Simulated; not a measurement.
# AlH₂+ (triplet): one geometry, many settings at distance Al1–H2 = 2.798 Å

Aim: run AlH₂+ (triplet) at one geometry under a spread of methods and options, and see what each costs and gives.

Method: the settings change from run to run; program: unnamed code, Gaussian basis.

19 further runs of the same task are left out: 4 for a known fault of the program, 9 that didn't finish, 6 set aside as unsound or not needed.

### 1 What is computed

The geometry derives from a PBE0/def2-TZVP stationary point (not a proven minimum). One bond is set to the value named and the two fragments are kept rigid.

3 atoms, charge 1, spin multiplicity 3.

Atoms are counted from 1 here; the program's logs count them from 0.

Bond lengths: Al1–H3 1.722 Å.

### 2 NEVPT4(SD)(4,6)/STO-3G

File in.yaml:

```yaml
crystal:
  periodic: [false, false, false]
  atoms:
    - {symbol: Al, position_ang: [0.000000, -0.019532, -0.133983]}
    - {symbol: H, position_ang: [0.000000, 1.441976, 2.251976]}
    - {symbol: H, position_ang: [0.000000, -0.919111, 1.334608]}
basis:
  gaussian: {orbitals: STO-3G}
total_charge: 1
magnetization: {spin_polarized: false, initial_magnetization: 2}
correlation: {method: fic_nevpt4_sd, electrons: outside_noble_gas, active_space: {window: {electrons: 4, orbitals: 6}, states: [{multiplicity: 3, weights: [1, 1, 1, 0.5]}], root: 1}}
```

Command:

```console
$ dft run in.yaml --threads 1 --pin off --events-out ev --progress --plain --max-ram 2393MiB
```

The program printed:

```text
Functional definition: HF
  name "HF"
  cite "Fock, Z. Phys. 61, 126 (1930) doi:10.1007/BF01340294"
  parent pbe
  exchange = exact_x
  correlation = 0
161 factors; integrals over basis functions are off by at most 2.4e-8 eV
mean field evaluation 1: about -6525.4317 eV, gradient 6.7e0 eV
mean field evaluation 2: about -6525.4390 eV, gradient 6.7e0 eV
mean field evaluation 4: about -6525.9213 eV, gradient 5.4e-1 eV
mean field evaluation 8: about -6525.9555 eV, gradient 2.5e-2 eV
mean field -6525.95557018 eV, -239.8244437525 hartree, gradient 1.5e-6 eV, S^2 2.000000; 0 other end points of the search recorded, 0 dependent functions left out
reference -6525.95557018 eV, -239.8244437525 hartree; 8, 6 occupied and 3, 5 virtual orbitals, 161 factors
state -6527.21310980 eV, -239.8706574811 hartree
state -6521.91048164 eV, -239.6757894904 hartree
state -6521.91013121 eV, -239.6757766125 hartree
state -6521.72398350 eV, -239.6689358105 hartree
state -6527.21310980 eV, -239.8706574811 hartree; corrected -6527.21310980 eV, -239.8706574811 hartree
state -6521.91048164 eV, -239.6757894904 hartree; corrected -6521.91048164 eV, -239.6757894904 hartree
state -6521.91013121 eV, -239.6757766125 hartree; corrected -6521.91013121 eV, -239.6757766125 hartree
state -6521.72398350 eV, -239.6689358105 hartree; corrected -6521.72398350 eV, -239.6689358105 hartree
Total energy: -6521.91048164 eV, -239.6757894904 hartree
```

It took 0.69 s on 1 thread of Intel Xeon Platinum 8259CL at 2.50GHz, shared host.

From the report: 125 determinants; active occupations (of the averaged states) 1.64, 1.00, 0.81, 0.30, 0.17, 0.07.

### 3 HF/def2-SVPD

File in.yaml:

```yaml
crystal:
  periodic: [false, false, false]
  atoms:
    - {symbol: Al, position_ang: [0.000000, -0.019532, -0.133983]}
    - {symbol: H, position_ang: [0.000000, 1.441976, 2.251976]}
    - {symbol: H, position_ang: [0.000000, -0.919111, 1.334608]}
basis:
  gaussian: {orbitals: def2-SVPD}
total_charge: 1
magnetization: {spin_polarized: true, initial_magnetization: 2}
hamiltonian: {xc: hf, pseudopotentials: {relativity: scalar}}
output: {forces: true, orbitals: {seedname: orbitals}}
```

Same command.

The program printed, cut to the lines that bear on the results:

```text
Functional definition: HF
  name "HF"
  cite "Fock, Z. Phys. 61, 126 (1930) doi:10.1007/BF01340294"
  parent pbe
[...]
370 factors; integrals over basis functions are off by at most 1.1e-3 eV
[...]
mean field -6612.44707210 eV, -243.0029478219 hartree, gradient 1.3e-5 eV, S^2 2.043325; 0 other end points of the search recorded, 0 dependent functions left out
[...]
reference -6612.44707210 eV, -243.0029478219 hartree; 8, 6 occupied and 32, 34 virtual orbitals, 370 factors
Total energy: -6612.44707210 eV, -243.0029478219 hartree
Relativity: scalar
Atom 0 at     0.000000    -0.019532    -0.133983 Å, force     0.000000    -0.473177     0.948180 eV/Å
Atom 1 at     0.000000     1.441976     2.251976 Å, force     0.000000     0.091877    -0.031246 eV/Å
Atom 2 at     0.000000    -0.919111     1.334608 Å, force    -0.000000     0.381300    -0.916935 eV/Å
Dipole moment:     0.000000     0.034920    -0.191214 e Å
```

Run time: 0.3 s. Hardware: 1 thread of Intel Xeon Platinum 8259CL at 2.50GHz, shared host.

From the report: ⟨S²⟩ of the determinant 2.043 (pure triplet: 2.00).

### 4 CISD/6-31++G**

File in.yaml:

```yaml
crystal:
  periodic: [false, false, false]
  atoms:
    - {symbol: Al, position_ang: [0.000000, -0.019532, -0.133983]}
    - {symbol: H, position_ang: [0.000000, 1.441976, 2.251976]}
    - {symbol: H, position_ang: [0.000000, -0.919111, 1.334608]}
basis:
  gaussian: {orbitals: "6-31++G**", fitting: {mean_field: def2-universal-jkfit}}
total_charge: 1
magnetization: {spin_polarized: false, initial_magnetization: 2}
correlation: {active_space: {ras: {orbitals: [1, 2, 27], electrons: 4, max_holes: 2, max_particles: 2}, fixed_orbitals: true}}
accuracy: high
```

Same command.

The program printed:

```text
Functional definition: HF
  name "HF"
  cite "Fock, Z. Phys. 61, 126 (1930) doi:10.1007/BF01340294"
  parent pbe
  exchange = exact_x
  correlation = 0
164 factors; integrals over basis functions are off by at most 4.5e-1 eV
mean field evaluation 1: about -6602.4322 eV, gradient 6.0e0 eV
mean field evaluation 2: about -6603.0864 eV, gradient 2.1e0 eV
mean field evaluation 4: about -6603.1954 eV, gradient 6.3e-1 eV
mean field evaluation 8: about -6603.2240 eV, gradient 9.1e-9 eV
mean field -6603.22398777 eV, -242.6640057246 hartree, gradient 9.1e-9 eV, S^2 2.000000; 0 other end points of the search recorded, 0 dependent functions left out
reference -6603.22398777 eV, -242.6640057246 hartree; 8, 6 occupied and 27, 29 virtual orbitals, 164 factors
state -6604.48941074 eV, -242.7105091608 hartree
Total energy: -6604.48941074 eV, -242.7105091608 hartree
```

Run time: 0.36 s. Hardware: 1 thread of Intel Xeon Platinum 8259CL at 2.50GHz, shared host.

From the report: 5,676 determinants.

### 5 NEVPT4(SD)(8,5)/def2-SVP

File in.yaml:

```yaml
crystal:
  periodic: [false, false, false]
  atoms:
    - {symbol: Al, position_ang: [0.000000, -0.019532, -0.133983]}
    - {symbol: H, position_ang: [0.000000, 1.441976, 2.251976]}
    - {symbol: H, position_ang: [0.000000, -0.919111, 1.334608]}
basis:
  gaussian: {orbitals: def2-SVP}
total_charge: 1
magnetization: {spin_polarized: false, initial_magnetization: 2}
hamiltonian: {pseudopotentials: {relativity: none}}
correlation: {method: fic_nevpt4_sd, electrons: all, active_space: {window: {electrons: 8, orbitals: 5}}}
accuracy: high
scf: {lower_state_search: light}
```

Launched as before.

The program printed:

```text
Functional definition: HF
  name "HF"
  cite "Fock, Z. Phys. 61, 126 (1930) doi:10.1007/BF01340294"
  parent pbe
  exchange = exact_x
  correlation = 0
478 factors; integrals over basis functions are off by at most 3.9e-9 eV
mean field evaluation 1: about -6600.6773 eV, gradient 5.9e0 eV
mean field evaluation 2: about -6600.6793 eV, gradient 5.9e0 eV
mean field evaluation 4: about -6601.3516 eV, gradient 9.1e-1 eV
mean field evaluation 8: about -6601.3989 eV, gradient 2.4e-2 eV
mean field -6601.39896504 eV, -242.5969373762 hartree, gradient 2.8e-8 eV, S^2 2.000000; 0 other end points of the search recorded, 0 dependent functions left out
reference -6601.39896504 eV, -242.5969373762 hartree; 8, 6 occupied and 20, 22 virtual orbitals, 478 factors
state -6601.39900378 eV, -242.5969388000 hartree
state -6601.39900378 eV, -242.5969388000 hartree; corrected -6602.65675365 eV, -242.6431602551 hartree
WARN: 3 active orbitals are nearly empty or full. The corrections depend on them more than the energy does, and are more stable in an active space without them
Total energy: -6602.65675365 eV, -242.6431602551 hartree
```

Run time: 1.3 s. Hardware: 1 thread of Intel Xeon Platinum 8259CL at 2.50GHz, shared host.

From the report: 25 determinants; active occupations 2.00, 2.00, 2.00, 1.00, 1.00. The report marks this result as in doubt.

### 6 BCCD(T) on ROHF/STO-3G

File in.yaml:

```yaml
crystal:
  periodic: [false, false, false]
  atoms:
    - {symbol: Al, position_ang: [0.000000, -0.019532, -0.133983]}
    - {symbol: H, position_ang: [0.000000, 1.441976, 2.251976]}
    - {symbol: H, position_ang: [0.000000, -0.919111, 1.334608]}
basis:
  gaussian: {orbitals: STO-3G}
total_charge: 1
magnetization: {spin_polarized: false, initial_magnetization: 2}
correlation: {method: bccd_t, electrons: all, diis_vectors: 4}
```

Launched as before.

The program printed, cut to the lines that bear on the results:

```text
Functional definition: HF
  name "HF"
  cite "Fock, Z. Phys. 61, 126 (1930) doi:10.1007/BF01340294"
  parent pbe
[...]
115 factors; integrals over basis functions are off by at most 1.6e-5 eV
[...]
mean field -6525.95556191 eV, -239.8244434485 hartree, gradient 1.6e-6 eV, S^2 2.000000; 0 other end points of the search recorded, 0 dependent functions left out
reference -6525.95556191 eV, -239.8244434485 hartree; 8, 6 occupied and 3, 5 virtual orbitals, 115 factors
second order -0.77691079 eV of doubles, -0.11975692 eV of singles
cycle   1  -1.20951019 eV  change   -3.1e-1 eV  update   6.3e-2
[...]
cycle  11  -1.42842029 eV  change    1.1e-5 eV  update   7.7e-6
perturbative correction -0.01354281 eV, -0.0004976892 hartree
Total energy: -6527.39752501 eV, -239.8774346150 hartree
```

Run time: 0.36 s. Hardware: 1 thread of Intel Xeon Platinum 8259CL at 2.50GHz, shared host.

From the report: correlation -1.4420 eV; largest double amplitude 0.13.

### 7 CASSCF(8,5)/def2-mTZVP

in.yaml: that of step 6 with these lines changed.

```diff
@@ -7,5 +7,7 @@
 basis:
-  gaussian: {orbitals: STO-3G}
+  gaussian: {orbitals: def2-mTZVP}
 total_charge: 1
 magnetization: {spin_polarized: false, initial_magnetization: 2}
-correlation: {method: bccd_t, electrons: all, diis_vectors: 4}
+correlation: {active_space: {window: {electrons: 8, orbitals: 5}}}
+accuracy: high
+output: {forces: true}
```

The command is unchanged.

The program printed, cut to the lines that bear on the results:

```text
Functional definition: HF
  name "HF"
  cite "Fock, Z. Phys. 61, 126 (1930) doi:10.1007/BF01340294"
  parent pbe
[...]
464 factors; integrals over basis functions are off by at most 3.6e-9 eV
[...]
mean field -6603.59149636 eV, -242.6775114163 hartree, gradient 2.2e-8 eV, S^2 2.000000; 0 other end points of the search recorded, 0 dependent functions left out
reference -6603.59149636 eV, -242.6775114163 hartree; 8, 6 occupied and 20, 22 virtual orbitals, 464 factors
state -6603.59153196 eV, -242.6775127244 hartree
[...]
Total energy: -6603.59153196 eV, -242.6775127244 hartree
Atom 0 at     0.000000    -0.019532    -0.133983 Å, force     0.000000    -0.900396     1.519877 eV/Å
Atom 1 at     0.000000     1.441976     2.251976 Å, force    -0.000000     0.137415     0.034359 eV/Å
Atom 2 at     0.000000    -0.919111     1.334608 Å, force    -0.000000     0.762981    -1.554236 eV/Å
Dipole moment:    -0.000000     0.044409    -0.295409 e Å
```

Run time: 1.4 s. Hardware: 1 thread of Intel Xeon Platinum 8259CL at 2.50GHz, shared host.

From the report: 25 determinants; active occupations 2.00, 2.00, 2.00, 1.00, 1.00.

### 8 CCSDT on UHF/def2-SVP

File in.yaml:

```yaml
crystal:
  periodic: [false, false, false]
  atoms:
    - {symbol: Al, position_ang: [0.000000, -0.019532, -0.133983]}
    - {symbol: H, position_ang: [0.000000, 1.441976, 2.251976]}
    - {symbol: H, position_ang: [0.000000, -0.919111, 1.334608]}
basis:
  gaussian: {orbitals: def2-SVP}
total_charge: 1
magnetization: {spin_polarized: true, initial_magnetization: 2}
correlation: {method: ccsdt, electrons: outside_noble_gas}
output: {forces: true}
```

The command is unchanged.

The program printed, cut to the lines that bear on the results:

```text
Functional definition: HF
  name "HF"
  cite "Fock, Z. Phys. 61, 126 (1930) doi:10.1007/BF01340294"
  parent pbe
[...]
434 factors; integrals over basis functions are off by at most 1.5e-7 eV
[...]
mean field -6601.57776692 eV, -242.6035082242 hartree, gradient 1.5e-6 eV, S^2 2.043977; 0 other end points of the search recorded, 0 dependent functions left out
5 core orbitals not correlated: weight in the atoms' cores, before any rotation towards them, 1.000 or more for the frozen orbitals, at most 0.000 for the correlated occupied ones
reference -6601.57776692 eV, -242.6035082242 hartree; 3, 1 occupied and 20, 22 virtual orbitals, 434 factors
second order -0.76417001 eV of doubles, -0.00000000 eV of singles
cycle   1  -0.97334576 eV  change   -2.1e-1 eV  update   5.1e-2
[...]
cycle  15  -1.16272555 eV  change   -8.8e-8 eV  update   3.2e-7
[...]
Total energy: -6602.74049247 eV, -242.6462376001 hartree
Atom 0 at     0.000000    -0.019532    -0.133983 Å, force     0.000000    -0.388015     0.811697 eV/Å
Atom 1 at     0.000000     1.441976     2.251976 Å, force     0.000000     0.065949    -0.042290 eV/Å
Atom 2 at     0.000000    -0.919111     1.334608 Å, force     0.000000     0.322066    -0.769407 eV/Å
Dipole moment:     0.000000     0.006830    -0.198473 e Å
```

It took 2.9 s on 1 thread of Intel Xeon Platinum 8259CL at 2.50GHz, shared host.

From the report: ⟨S²⟩ of the determinant 2.044 (pure triplet: 2.00); correlation -1.1627 eV; T1 0.023; largest double amplitude 0.10.

### 9 NEVPT4(SD)(6,5)/6-31G

File in.yaml:

```yaml
crystal:
  periodic: [false, false, false]
  atoms:
    - {symbol: Al, position_ang: [0.000000, -0.019532, -0.133983]}
    - {symbol: H, position_ang: [0.000000, 1.441976, 2.251976]}
    - {symbol: H, position_ang: [0.000000, -0.919111, 1.334608]}
basis:
  gaussian: {orbitals: 6-31G}
total_charge: 1
magnetization: {spin_polarized: false, initial_magnetization: 2}
correlation: {method: fic_nevpt4_sd, electrons: all, active_space: {window: {electrons: 6, orbitals: 5}, states: [{multiplicity: 3, weights: [1, 1, 1, 1]}]}}
```

The command is unchanged.

The program printed, cut to the lines that bear on the results:

```text
Functional definition: HF
  name "HF"
  cite "Fock, Z. Phys. 61, 126 (1930) doi:10.1007/BF01340294"
  parent pbe
[...]
341 factors; integrals over basis functions are off by at most 9.9e-8 eV
[...]
mean field -6602.94991202 eV, -242.6539336267 hartree, gradient 1.7e-6 eV, S^2 2.000000; 0 other end points of the search recorded, 0 dependent functions left out
reference -6602.94991202 eV, -242.6539336267 hartree; 8, 6 occupied and 9, 11 virtual orbitals, 341 factors
state -6602.91631930 eV, -242.6526991168 hartree
state -6599.99849541 eV, -242.5454710666 hartree
state -6598.38527131 eV, -242.4861861743 hartree
state -6597.70586151 eV, -242.4612183248 hartree
state -6602.91631930 eV, -242.6526991168 hartree; corrected -6604.04666017 eV, -242.6942383777 hartree
state -6599.99849541 eV, -242.5454710666 hartree; corrected -6600.54487948 eV, -242.5655503110 hartree
state -6598.38527131 eV, -242.4861861743 hartree; corrected -6598.74638523 eV, -242.4994568663 hartree
state -6597.70586151 eV, -242.4612183248 hartree; corrected -6599.66738627 eV, -242.5333030301 hartree
WARN: 1 active orbitals are nearly empty or full. The corrections depend on them more than the energy does, and are more stable in an active space without them
Total energy: -6600.75132779 eV, -242.5731371463 hartree
```

Run time: 1.1 s. Hardware: 1 thread of Intel Xeon Platinum 8259CL at 2.50GHz, shared host.

From the report: 52 determinants; active occupations (of the averaged states) 2.00, 1.51, 1.02, 0.94, 0.52. The report marks this result as in doubt.

### 10 CCSDT(Q)/B on UHF/def2-TZVP

File in.yaml:

```yaml
crystal:
  periodic: [false, false, false]
  atoms:
    - {symbol: Al, position_ang: [0.000000, -0.019532, -0.133983]}
    - {symbol: H, position_ang: [0.000000, 1.441976, 2.251976]}
    - {symbol: H, position_ang: [0.000000, -0.919111, 1.334608]}
basis:
  gaussian: {orbitals: def2-TZVP}
total_charge: 1
magnetization: {spin_polarized: true, initial_magnetization: 2}
correlation: {method: ccsdt_q_b, electrons: outside_noble_gas}
```

Same command.

The program printed, cut to the lines that bear on the results:

```text
Functional definition: HF
  name "HF"
  cite "Fock, Z. Phys. 61, 126 (1930) doi:10.1007/BF01340294"
  parent pbe
[...]
614 factors; integrals over basis functions are off by at most 2.1e-7 eV
[...]
mean field -6603.92029241 eV, -242.6895944480 hartree, gradient 2.7e-6 eV, S^2 2.045386; 0 other end points of the search recorded, 0 dependent functions left out
5 core orbitals not correlated: weight in the atoms' cores, before any rotation towards them, 1.000 or more for the frozen orbitals, at most 0.000 for the correlated occupied ones
reference -6603.92029241 eV, -242.6895944480 hartree; 3, 1 occupied and 41, 43 virtual orbitals, 614 factors
second order -0.85813462 eV of doubles, -0.00000000 eV of singles
cycle   1  -1.07467010 eV  change   -2.2e-1 eV  update   5.2e-2
[...]
cycle  16  -1.27513304 eV  change    2.7e-8 eV  update   2.5e-7
perturbative correction -0.00006560 eV, -0.0000024109 hartree
Total energy: -6605.19549105 eV, -242.7364571337 hartree
```

It took 5.5 s on 1 thread of Intel Xeon Platinum 8259CL at 2.50GHz, shared host.

From the report: ⟨S²⟩ of the determinant 2.045 (pure triplet: 2.00); correlation -1.2752 eV; T1 0.024; largest double amplitude 0.09.

### 11 All runs side by side

 † marks a result that the program doubts.

```csv
level,correlated,functions,energy (eV),time
"NEVPT4(SD)(4,6)/STO-3G (excited root 1 of an average)",outside noble gas,11,-6521.9105,0.69 s
HF/def2-SVPD (relativity set),,40,-6612.4471,0.3 s
CISD/6-31++G**,outside noble gas,35,-6604.4894,0.36 s
"NEVPT4(SD)(8,5)/def2-SVP †",all,28,-6602.6568,1.3 s
BCCD(T) on ROHF/STO-3G,all,11,-6527.3975,0.36 s
"CASSCF(8,5)/def2-mTZVP",,28,-6603.5915,1.4 s
CCSDT on UHF/def2-SVP,outside noble gas,28,-6602.7405,2.9 s
"NEVPT4(SD)(6,5)/6-31G (mean of several states) †",all,17,-6600.7513,1.1 s
CCSDT(Q)/B on UHF/def2-TZVP,outside noble gas,49,-6605.1955,5.5 s
```

### 12 Results

| quantity | value |
| --- | --- |
| runs | 9 |
| quickest | HF/def2-SVPD (relativity set), 0.3 s |
| slowest | CCSDT(Q)/B on UHF/def2-TZVP, 5.5 s |

In words: Total energies in different bases, with other cores or another treatment of relativity can't be set against each other. CCSDT(Q)/B on UHF/def2-TZVP took 18 times as long as HF/def2-SVPD (relativity set); the jobs differ in more than the method.
